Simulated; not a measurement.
In DFT-HSE06 with PAW potentials, SnO$_{2}$ in the rutile structure (P4_2/mnm) relaxes to a = 4.755 Å, c = 3.188 Å. Sn has 6 nearest neighbours from 2.06 Å (octahedral); O has 3 nearest neighbours from 2.06 Å (trigonal planar).

The Kohn–Sham gap is 2.93 eV (direct). The valence maximum lies at Γ and the conduction minimum at Γ. Gap from HSE06 with spin–orbit coupling: 2.93 eV (at the special points and the edges found without it).

The bulk modulus is 203 GPa. Bader charges are Sn +2.63, O -1.32 e.

Measured, for comparison: a (Å) 4.737 [room temperature; as given in Zenji Hiroi, Progress in Solid State Chemistry (2015), arXiv:1503.02262] against 4.755; c (Å) 3.186 [room temperature; as given in Zenji Hiroi, Progress in Solid State Chemistry (2015), arXiv:1503.02262] against 3.188. The calculation is for a static lattice.

Symmetry was held in the HSE06 relaxation. The hybrid was solved on a coarse mesh, the path and, where they were found, the r²SCAN edge points; its band edges are the extreme levels among these. Scalar-relativistic: spin–orbit coupling is off unless named, which matters more the heavier the elements.

Potentials: the later of the program's two PAW sets.
